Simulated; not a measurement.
**CHB (triplet): one geometry, many settings at distance B1–H3 = 3.235 Å**

What do other methods and options give for CHB (triplet) at this geometry, and how long do they take?

The runs use an electronic-structure code, Gaussian basis; the settings change from run to run.

20 further runs of the same task are left out: 2 for a mislabelled method, 10 that didn't finish, 8 set aside as unsound or not needed.

## (1) The system

The geometry derives from a PBE0/def2-TZVP stationary point (not a proven minimum). One bond is set to the value named and the two fragments are kept rigid.

3 atoms, charge 0, spin multiplicity 3.

Atoms are counted from 1 here; the program's logs count them from 0.

Bond lengths: B1–C2 1.449 Å.

## (2) HF/6-31G

in.yaml reads:

```yaml
crystal:
  periodic: [false, false, false]
  atoms:
    - {symbol: B, position_ang: [0.000000, 0.000000, -0.595360]}
    - {symbol: C, position_ang: [0.000000, 0.000000, -2.044279]}
    - {symbol: H, position_ang: [0.000000, 0.000000, 2.639640]}
basis:
  gaussian: {orbitals: 6-31G}
magnetization: {spin_polarized: false, initial_magnetization: 2}
hamiltonian: {xc: hf}
output: {orbitals: {seedname: orbitals}}
```

Command:

```console
> dft run in.yaml --threads 1 --pin off --events-out ev --progress --plain --max-ram 2393MiB
```

What it wrote:

```text
Functional definition: HF
  name "HF"
  cite "Fock, Z. Phys. 61, 126 (1930) doi:10.1007/BF01340294"
  parent pbe
  exchange = exact_x
  correlation = 0
285 factors; integrals over basis functions are off by at most 1.8e-4 eV
mean field evaluation 1: about -1704.0174 eV, gradient 1.5e1 eV
mean field evaluation 2: about -1704.0206 eV, gradient 1.5e1 eV
mean field evaluation 4: about -1705.7678 eV, gradient 1.9e0 eV
mean field evaluation 8: about -1705.8021 eV, gradient 2.2e-1 eV
mean field evaluation 16: about -1705.8205 eV, gradient 7.1e-1 eV
mean field evaluation 32: about -1705.5410 eV, gradient 8.2e0 eV
mean field evaluation 64: about -1706.1802 eV, gradient 5.9e0 eV
mean field evaluation 96: about -1704.5238 eV, gradient 1.1e1 eV
mean field evaluation 128: about -1703.6381 eV, gradient 1.6e1 eV
mean field evaluation 160: about -1704.0178 eV, gradient 1.5e1 eV
mean field -1706.67079298 eV, -62.7189948190 hartree, gradient 3.5e-6 eV, S^2 2.000000; 5 other end points of the search recorded, 0 dependent functions left out
reference -1706.67079298 eV, -62.7189948190 hartree; 7, 5 occupied and 13, 15 virtual orbitals, 285 factors
Total energy: -1706.67079298 eV, -62.7189948190 hartree
```

It took 0.18 s on 1 thread of Arm Neoverse V2, shared host.

## (3) CISDT/STO-3G

Edit in.yaml of step 2 so:

```diff
@@ -7,5 +7,5 @@
 basis:
-  gaussian: {orbitals: 6-31G}
+  gaussian: {orbitals: STO-3G}
 magnetization: {spin_polarized: false, initial_magnetization: 2}
-hamiltonian: {xc: hf}
-output: {orbitals: {seedname: orbitals}}
+correlation: {active_space: {ras: {orbitals: [3, 2, 4], electrons: 8, max_holes: 3, max_particles: 3}, fixed_orbitals: true}}
+accuracy: high
```

The command is unchanged.

What it wrote:

```text
Functional definition: HF
  name "HF"
  cite "Fock, Z. Phys. 61, 126 (1930) doi:10.1007/BF01340294"
  parent pbe
  exchange = exact_x
  correlation = 0
163 factors; integrals over basis functions are off by at most 1.4e-8 eV
mean field evaluation 1: about -1672.6012 eV, gradient 1.2e1 eV
mean field evaluation 2: about -1672.6158 eV, gradient 1.2e1 eV
mean field evaluation 4: about -1672.8109 eV, gradient 1.2e1 eV
mean field evaluation 8: about -1681.8756 eV, gradient 5.4e0 eV
mean field evaluation 16: about -1682.5189 eV, gradient 8.2e-5 eV
mean field evaluation 32: about -1682.7406 eV, gradient 1.4e-8 eV
mean field evaluation 64: about -1679.3478 eV, gradient 1.5e-4 eV
mean field evaluation 96: about -1679.5593 eV, gradient 3.1e0 eV
mean field evaluation 128: about -1683.2083 eV, gradient 1.3e0 eV
mean field evaluation 160: about -1682.6225 eV, gradient 1.5e-2 eV
mean field evaluation 192: about -1676.0293 eV, gradient 6.6e0 eV
mean field evaluation 224: about -1683.3535 eV, gradient 1.3e0 eV
mean field -1683.38358292 eV, -61.8632056341 hartree, gradient 1.4e-8 eV, S^2 2.000000; 17 other end points of the search recorded, 0 dependent functions left out
reference -1683.38358292 eV, -61.8632056341 hartree; 7, 5 occupied and 4, 6 virtual orbitals, 163 factors
state -1688.26124066 eV, -62.0424562498 hartree
Total energy: -1688.26124066 eV, -62.0424562498 hartree
```

Run time: 0.57 s. Hardware: 1 thread of Arm Neoverse V2, shared host.

From the report: 1,540 determinants.

## (4) CISD/6-31G

in.yaml reads:

```yaml
crystal:
  periodic: [false, false, false]
  atoms:
    - {symbol: B, position_ang: [0.000000, 0.000000, -0.595360]}
    - {symbol: C, position_ang: [0.000000, 0.000000, -2.044279]}
    - {symbol: H, position_ang: [0.000000, 0.000000, 2.639640]}
basis:
  gaussian: {orbitals: 6-31G}
magnetization: {spin_polarized: false, initial_magnetization: 2}
correlation: {active_space: {ras: {orbitals: [5, 2, 13], electrons: 12, max_holes: 2, max_particles: 2}, fixed_orbitals: true}}
output: {forces: true}
```

The command is unchanged.

What it wrote:

```text
Functional definition: HF
  name "HF"
  cite "Fock, Z. Phys. 61, 126 (1930) doi:10.1007/BF01340294"
  parent pbe
  exchange = exact_x
  correlation = 0
285 factors; integrals over basis functions are off by at most 1.8e-4 eV
mean field evaluation 1: about -1704.0174 eV, gradient 1.5e1 eV
mean field evaluation 2: about -1704.0206 eV, gradient 1.5e1 eV
mean field evaluation 4: about -1705.7678 eV, gradient 1.9e0 eV
mean field evaluation 8: about -1705.8021 eV, gradient 2.2e-1 eV
mean field evaluation 16: about -1705.8205 eV, gradient 7.1e-1 eV
mean field evaluation 32: about -1706.2518 eV, gradient 1.6e0 eV
mean field evaluation 64: about -1696.1428 eV, gradient 3.4e1 eV
mean field evaluation 96: about -1704.5607 eV, gradient 8.0e-2 eV
mean field evaluation 128: about -1706.6747 eV, gradient 1.6e-3 eV
mean field evaluation 160: about -1706.0929 eV, gradient 9.5e-2 eV
mean field evaluation 192: about -1706.6662 eV, gradient 3.6e-2 eV
mean field -1706.67079298 eV, -62.7189948190 hartree, gradient 3.5e-6 eV, S^2 2.000000; 20 other end points of the search recorded, 0 dependent functions left out
reference -1706.67079298 eV, -62.7189948190 hartree; 7, 5 occupied and 13, 15 virtual orbitals, 285 factors
state -1710.05839618 eV, -62.8434869406 hartree
the calculation of the forces begins
Total energy: -1710.05839618 eV, -62.8434869406 hartree
Atom 0 at     0.000000     0.000000    -0.595360 Å, force     0.000000     0.000000     1.781258 eV/Å
Atom 1 at     0.000000     0.000000    -2.044279 Å, force    -0.000000    -0.000000    -1.666756 eV/Å
Atom 2 at     0.000000     0.000000     2.639640 Å, force     0.000000    -0.000000    -0.114502 eV/Å
Dipole moment:     0.000000     0.000000     0.376655 e Å
```

It took 0.99 s on 1 thread of Arm Neoverse V2, shared host.

From the report: 7,096 determinants.

## (5) BCCD on UHF/6-31++G**

in.yaml reads:

```yaml
crystal:
  periodic: [false, false, false]
  atoms:
    - {symbol: B, position_ang: [0.000000, 0.000000, -0.595360]}
    - {symbol: C, position_ang: [0.000000, 0.000000, -2.044279]}
    - {symbol: H, position_ang: [0.000000, 0.000000, 2.639640]}
basis:
  gaussian: {orbitals: "6-31++G**"}
magnetization: {spin_polarized: true, initial_magnetization: 2}
correlation: {method: bccd, electrons: outside_noble_gas}
```

The command is unchanged.

What it wrote:

```text
Functional definition: HF
  name "HF"
  cite "Fock, Z. Phys. 61, 126 (1930) doi:10.1007/BF01340294"
  parent pbe
  exchange = exact_x
  correlation = 0
387 factors; integrals over basis functions are off by at most 1.5e-3 eV
mean field evaluation 1: about -1702.7872 eV, gradient 1.6e1 eV
mean field evaluation 2: about -1702.7904 eV, gradient 1.6e1 eV
mean field evaluation 4: about -1706.3585 eV, gradient 3.5e0 eV
mean field evaluation 8: about -1706.5262 eV, gradient 4.8e-1 eV
mean field evaluation 16: about -1709.1575 eV, gradient 3.4e-4 eV
mean field evaluation 32: about -1709.3567 eV, gradient 2.2e0 eV
mean field evaluation 64: about -1706.5546 eV, gradient 2.1e-6 eV
mean field evaluation 96: about -1705.2364 eV, gradient 2.3e0 eV
mean field evaluation 128: about -1709.1917 eV, gradient 2.3e-2 eV
mean field evaluation 160: about -1705.3637 eV, gradient 8.8e-1 eV
mean field evaluation 192: about -1708.3605 eV, gradient 3.0e-3 eV
mean field evaluation 224: about -1709.3529 eV, gradient 3.1e0 eV
mean field evaluation 256: about -1707.1330 eV, gradient 4.6e-1 eV
mean field evaluation 288: about -1705.2804 eV, gradient 4.9e-1 eV
mean field evaluation 320: about -1706.5350 eV, gradient 1.6e-1 eV
mean field evaluation 352: about -1709.1158 eV, gradient 5.1e-1 eV
mean field evaluation 384: about -1708.6523 eV, gradient 9.9e-2 eV
mean field evaluation 416: about -1700.8681 eV, gradient 1.4e-1 eV
mean field evaluation 448: about -1703.3732 eV, gradient 8.5e-2 eV
mean field evaluation 480: about -1707.6042 eV, gradient 6.6e-1 eV
mean field evaluation 512: about -1708.2175 eV, gradient 3.6e0 eV
mean field evaluation 544: about -1707.7124 eV, gradient 3.4e-4 eV
mean field evaluation 576: about -1707.0503 eV, gradient 5.9e-1 eV
mean field evaluation 608: about -1707.1036 eV, gradient 4.5e-1 eV
mean field evaluation 640: about -1709.3567 eV, gradient 8.0e-1 eV
mean field evaluation 672: about -1707.1156 eV, gradient 5.9e-1 eV
mean field evaluation 704: about -1706.5420 eV, gradient 1.5e-1 eV
mean field evaluation 736: about -1708.3781 eV, gradient 6.3e-4 eV
mean field evaluation 768: about -1707.1177 eV, gradient 5.6e-4 eV
mean field evaluation 800: about -1705.5488 eV, gradient 2.3e0 eV
mean field evaluation 832: about -1708.3610 eV, gradient 3.2e-4 eV
mean field evaluation 864: about -1706.7273 eV, gradient 2.3e-2 eV
mean field evaluation 896: about -1705.3559 eV, gradient 8.9e0 eV
mean field evaluation 928: about -1708.6536 eV, gradient 2.7e-3 eV
mean field evaluation 960: about -1707.5610 eV, gradient 6.8e-1 eV
mean field evaluation 992: about -1707.2278 eV, gradient 1.6e0 eV
mean field evaluation 1024: about -1706.0933 eV, gradient 1.1e1 eV
mean field evaluation 1056: about -1707.2630 eV, gradient 3.6e-3 eV
mean field evaluation 1088: about -1707.7124 eV, gradient 5.6e-3 eV
mean field evaluation 1120: about -1709.1008 eV, gradient 9.4e-1 eV
mean field evaluation 1152: about -1708.3610 eV, gradient 3.8e-3 eV
mean field evaluation 1184: about -1704.1556 eV, gradient 6.9e-4 eV
mean field evaluation 1216: about -1705.8588 eV, gradient 1.7e1 eV
mean field evaluation 1248: about -1706.5354 eV, gradient 1.6e-1 eV
mean field evaluation 1280: about -1707.1053 eV, gradient 4.5e-1 eV
mean field evaluation 1312: about -1709.1575 eV, gradient 1.9e-3 eV
mean field evaluation 1344: about -1708.1122 eV, gradient 3.9e0 eV
mean field evaluation 1376: about -1708.6487 eV, gradient 1.6e-1 eV
mean field evaluation 1408: about -1707.1177 eV, gradient 1.9e-2 eV
mean field evaluation 1440: about -1707.7123 eV, gradient 4.2e-2 eV
mean field evaluation 1472: about -1706.5546 eV, gradient 6.8e-3 eV
mean field evaluation 1504: about -1708.6474 eV, gradient 4.6e-2 eV
mean field -1709.48208801 eV, -62.8223080059 hartree, gradient 2.0e-6 eV, S^2 2.989323; 25 other end points of the search recorded, 0 dependent functions left out
determinant -1709.48208801 eV, -62.8223080059 hartree, with singles and doubles -1713.78179716 eV, -62.9803194026 hartree
determinant -1709.19176673 eV, -62.8116388955 hartree, with singles and doubles -1713.64712972 eV, -62.9753704656 hartree
determinant -1709.15746567 eV, -62.8103783548 hartree, with singles and doubles -1713.02495951 eV, -62.9525061322 hartree
determinant -1709.12505078 eV, -62.8091871296 hartree, with singles and doubles -1713.77456087 eV, -62.9800534737 hartree
determinant -1709.12495781 eV, -62.8091837130 hartree, with singles and doubles -1713.80214416 eV, -62.9810671410 hartree
determinant -1709.11042422 eV, -62.8086496136 hartree, with singles and doubles -1713.83298211 eV, -62.9822004149 hartree
determinant -1708.93011161 eV, -62.8020232471 hartree, with singles and doubles -1713.18487535 eV, -62.9583829306 hartree
determinant -1708.84714379 eV, -62.7989742362 hartree, with singles and doubles -1713.19308851 eV, -62.9586847587 hartree
determinant -1708.65363425 eV, -62.7918628916 hartree, with singles and doubles -1713.05453160 eV, -62.9535928864 hartree
determinant -1708.39019018 eV, -62.7821815005 hartree, with singles and doubles -1712.68078907 eV, -62.9398581018 hartree
determinant -1708.37808167 eV, -62.7817365211 hartree, with singles and doubles -1712.76940970 eV, -62.9431148498 hartree
determinant -1708.36103712 eV, -62.7811101455 hartree, with singles and doubles -1712.62210797 eV, -62.9377016109 hartree
determinant -1707.71235656 eV, -62.7572715747 hartree, with singles and doubles -1712.35776014 eV, -62.9279870072 hartree
determinant -1707.26295867 eV, -62.7407565069 hartree, with singles and doubles -1711.75902995 eV, -62.9059840787 hartree
determinant -1707.11766747 eV, -62.7354171537 hartree, with singles and doubles -1711.64796826 eV, -62.9019026370 hartree
determinant -1706.72724819 eV, -62.7210695099 hartree, with singles and doubles -1711.53720773 eV, -62.8978322625 hartree
determinant -1706.55457871 eV, -62.7147240233 hartree, with singles and doubles -1713.02884856 eV, -62.9526490520 hartree
determinant -1705.28695489 eV, -62.6681397071 hartree, with singles and doubles -1708.48024818 eV, -62.7854910713 hartree
determinant -1709.48208801 eV, -62.8223080059 hartree, with singles and doubles -1713.81405541 eV, -62.9815048715 hartree
determinant -1709.19176673 eV, -62.8116388955 hartree, with singles and doubles -1713.79413128 eV, -62.9807726733 hartree
determinant -1709.12505078 eV, -62.8091871296 hartree, with singles and doubles -1713.82226610 eV, -62.9818066089 hartree
determinant -1709.12495781 eV, -62.8091837130 hartree, with singles and doubles -1713.83763327 eV, -62.9823713419 hartree
determinant -1709.11042422 eV, -62.8086496136 hartree, with singles and doubles -1713.84176806 eV, -62.9825232926 hartree
2 core orbitals not correlated: weight in the atoms' cores, before any rotation towards them, 1.000 or more for the frozen orbitals, at most 0.000 for the correlated occupied ones
reference -1709.48208801 eV, -62.8223080059 hartree; 5, 3 occupied and 37, 39 virtual orbitals, 387 factors
second order -3.51447841 eV of doubles, -0.00000000 eV of singles
cycle   1  -4.32593310 eV  change    6.0e-3 eV  update   4.1e-2
cycle   2  -4.33244877 eV  change   -6.5e-3 eV  update   1.1e-2
cycle   3  -4.32507614 eV  change    7.4e-3 eV  update   8.3e-3
cycle   4  -4.32345997 eV  change    1.6e-3 eV  update   5.8e-3
cycle   5  -4.32811710 eV  change   -4.7e-3 eV  update   4.5e-3
cycle   6  -4.32934130 eV  change   -1.2e-3 eV  update   3.0e-3
cycle   7  -4.32894294 eV  change    4.0e-4 eV  update   1.2e-3
cycle   8  -4.32858554 eV  change    3.6e-4 eV  update   3.7e-4
cycle   9  -4.32860733 eV  change   -2.2e-5 eV  update   2.2e-4
cycle  10  -4.32863941 eV  change   -3.2e-5 eV  update   1.7e-4
cycle  11  -4.32857043 eV  change    6.9e-5 eV  update   1.5e-4
cycle  12  -4.32852954 eV  change    4.1e-5 eV  update   1.1e-4
cycle  13  -4.32854574 eV  change   -1.6e-5 eV  update   7.1e-5
cycle  14  -4.32852704 eV  change    1.9e-5 eV  update   3.5e-5
cycle  15  -4.32851276 eV  change    1.4e-5 eV  update   2.2e-5
cycle  16  -4.32850007 eV  change    1.3e-5 eV  update   1.7e-5
cycle  17  -4.32849688 eV  change    3.2e-6 eV  update   1.2e-5
cycle  18  -4.32850161 eV  change   -4.7e-6 eV  update   8.1e-6
WARN: the results are in doubt because among natural orbitals full CI differs from the method by -0.125 eV
Total energy: -1713.81058962 eV, -62.9813775060 hartree
In doubt: among natural orbitals full CI differs from the method by -0.125 eV
```

It took 8 s on 1 thread of Arm Neoverse V2, shared host.

From the report: ⟨S²⟩ of the determinant 2.989 (pure triplet: 2.00); correlation -4.3285 eV; largest double amplitude 0.06. The determinant is far from a pure spin state, so its energy mixes those of several spin states (harmless only where they are near-degenerate, as at dissociation). The program marks this result as in doubt; its last lines say why.

## (6) NEVPT4(SD)(6,7)/6-31G

in.yaml reads:

```yaml
crystal:
  periodic: [false, false, false]
  atoms:
    - {symbol: B, position_ang: [0.000000, 0.000000, -0.595360]}
    - {symbol: C, position_ang: [0.000000, 0.000000, -2.044279]}
    - {symbol: H, position_ang: [0.000000, 0.000000, 2.639640]}
basis:
  gaussian: {orbitals: 6-31G}
magnetization: {spin_polarized: false, initial_magnetization: 2}
correlation: {method: fic_nevpt4_sd, electrons: valence, active_space: {window: {electrons: 6, orbitals: 7}, states: [{multiplicity: 3, weights: [1, 0.5, 1]}], root: 0}}
scf: {lower_state_search: off}
```

Same command.

What it wrote:

```text
Functional definition: HF
  name "HF"
  cite "Fock, Z. Phys. 61, 126 (1930) doi:10.1007/BF01340294"
  parent pbe
  exchange = exact_x
  correlation = 0
these checks for a lower state are left out or cut short: stability, starts, cluster_reference, orbital_swaps, neighbouring_geometries, increment
444 factors; integrals over basis functions are off by at most 1.4e-7 eV
mean field evaluation 1: about -1704.0174 eV, gradient 1.5e1 eV
mean field evaluation 2: about -1704.0207 eV, gradient 1.5e1 eV
mean field evaluation 4: about -1705.7678 eV, gradient 1.9e0 eV
mean field evaluation 8: about -1705.8021 eV, gradient 2.2e-1 eV
mean field -1705.80272783 eV, -62.6870940133 hartree, gradient 8.4e-6 eV, S^2 2.000000; 0 other end points of the search recorded, 0 dependent functions left out
reference -1705.80272783 eV, -62.6870940133 hartree; 7, 5 occupied and 13, 15 virtual orbitals, 444 factors
state -1709.97063472 eV, -62.8402617663 hartree
state -1709.93932783 eV, -62.8391112593 hartree
state -1709.93932783 eV, -62.8391112593 hartree
state -1709.97063472 eV, -62.8402617663 hartree; corrected -1711.85821023 eV, -62.9096288867 hartree
state -1709.93932783 eV, -62.8391112593 hartree; corrected -1711.63178482 eV, -62.9013079065 hartree
state -1709.93932783 eV, -62.8391112593 hartree; corrected -1711.63178482 eV, -62.9013079065 hartree
an earlier search ended where averaged states of different weights were degenerate, so these states were given the mean of their weights and the orbitals were optimised with it
Total energy: -1711.85821023 eV, -62.9096288867 hartree
Checks for a lower state left out: stability, starts, cluster_reference, orbital_swaps, neighbouring_geometries, increment
```

Run time: 2.5 s. Hardware: 1 thread of Arm Neoverse V2, shared host.

From the report: 296 determinants; active occupations (of the averaged states) 1.73, 1.22, 1.22, 1.02, 0.62, 0.09, 0.09.

(Part 1 of 2 ends here.)
